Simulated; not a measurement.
# AlH₂− (singlet): inputs that go wrong at angle H2–Al1–H3 = 137.5°

2 inputs are run for AlH₂− (singlet) as typed; the log has to tell whether the result can be used and what must change.

Method: the settings change from run to run; program: unnamed code, Gaussian basis.

13 further runs of the same task are left out: 7 that didn't finish, 6 set aside as unsound or not needed.

### 1 The geometry

The geometry derives from a PBE0/def2-TZVPD stationary point (not a proven minimum). One angle is set to the value named; bond lengths are kept.

3 atoms, charge -1, spin multiplicity 1.

Atoms are counted from 1 here; the program's logs count them from 0.

Bond lengths: Al1–H2 1.697 Å, Al1–H3 1.697 Å. Angles: H2–Al1–H3 137.5°.

### 2 Attempt 1

Input file in.yaml:

```yaml
crystal:
  periodic: [false, false, false]
  atoms:
    - {symbol: Al, position_ang: [0.000000, -0.042754, 0.000000]}
    - {symbol: H, position_ang: [0.000000, 0.572236, -1.581444]}
    - {symbol: H, position_ang: [0.000000, 0.572237, 1.581444]}
basis:
  gaussian: {orbitals: "6-31++G**", fitting: {mean_field: def2-universal-jkfit}}
total_charge: -1
correlation: {method: sc_nevpt2, electrons: outside_noble_gas, active_space: {window: {electrons: 40, orbitals: 30}}}
```

Run with:

```bash
dft run in.yaml --threads 1 --pin off --events-out ev --progress --plain --max-ram 2393MiB
```

The program printed:

```text
Functional definition: HF
  name "HF"
  cite "Fock, Z. Phys. 61, 126 (1930) doi:10.1007/BF01340294"
  parent pbe
  exchange = exact_x
  correlation = 0
164 factors; integrals over basis functions are off by at most 4.0e-1 eV
mean field evaluation 1: about -6611.1802 eV, gradient 8.8e0 eV
mean field evaluation 2: about -6611.7501 eV, gradient 2.4e0 eV
mean field evaluation 4: about -6611.8352 eV, gradient 3.4e-1 eV
mean field evaluation 8: about -6611.8402 eV, gradient 1.3e-6 eV
mean field -6611.84023856 eV, -242.9806471009 hartree, gradient 1.3e-6 eV, S^2 0.000000; 0 other end points of the search recorded, 0 dependent functions left out; unrestricted orbitals would lower it
reference -6611.84023856 eV, -242.9806471009 hartree; 8, 8 occupied and 27, 27 virtual orbitals, 164 factors
Error: 40 electrons in 30 orbitals form no window around the highest filled level of the reference
```

Wall time 0.09 s (1 thread of Arm Neoverse V2, shared host).

What is wrong: The run stopped with an error. The active window can't be built from these electrons and orbitals. Fix: choose counts that fit the spin, the electrons and the basis.

### 3 Attempt 2

Input file in.yaml:

```yaml
crystal:
  periodic: [false, false, false]
  atoms:
    - {symbol: Al, position_ang: [0.000000, -0.042754, 0.000000]}
    - {symbol: H, position_ang: [0.000000, 0.572236, -1.581444]}
    - {symbol: H, position_ang: [0.000000, 0.572237, 1.581444]}
basis:
  gaussian: {orbitals: "6-31++G**"}
total_charge: -1
correlation: {method: sc_nevpt2, electrons: outside_noble_gas, active_space: {window: {electrons: 2, orbitals: 2}, states: [{multiplicity: 1, irrep: T2g, weights: [1]}]}}
```

Same command.

The program printed:

```text
Functional definition: HF
  name "HF"
  cite "Fock, Z. Phys. 61, 126 (1930) doi:10.1007/BF01340294"
  parent pbe
  exchange = exact_x
  correlation = 0
the irreps are read with x along [1.000, 0.000, 0.000], y along [0.000, -0.000, -1.000] and z along [0.000, 1.000, -0.000] of the geometry given
538 factors; integrals over basis functions are off by at most 2.4e-7 eV
mean field evaluation 1: about -6611.1789 eV, gradient 8.7e0 eV
mean field evaluation 2: about -6611.1789 eV, gradient 8.8e0 eV
mean field evaluation 4: about -6611.8157 eV, gradient 9.1e-1 eV
mean field evaluation 8: about -6611.8380 eV, gradient 2.1e-3 eV
a density is far from that of the atoms, so the factors are made again for it
565 factors; integrals over basis functions are off by at most 1.3e-7 eV
mean field evaluation 16: about -6611.8380 eV, gradient 1.9e-6 eV
mean field -6611.83798360 eV, -242.9805642324 hartree, gradient 1.9e-6 eV, S^2 0.000000; 1 other end points of the search recorded, 0 dependent functions left out; unrestricted orbitals would lower it
reference -6611.83798360 eV, -242.9805642324 hartree; 8, 8 occupied and 27, 27 virtual orbitals, 565 factors
Error: the irrep T2g is not accepted for these orbitals, which take A1, B1, B2, A2, or 1 to 4
```

It took 0.27 s on 1 thread of Arm Neoverse V2, shared host.

What is wrong: The run stopped with an error. The symmetry label isn't in the molecule's group. Fix: name an irrep that the log lists.

### 4 Summary

| attempt | level | ended | cause | time |
| --- | --- | --- | --- | --- |
| 1 | NEVPT2(40,30)/6-31++G** | stopped by an error | the active window can't be built from these electrons and orbitals | 0.09 s |
| 2 | NEVPT2(2,2)/6-31++G** | stopped by an error | the symmetry label isn't in the molecule's group | 0.27 s |

2 stopped by an error.
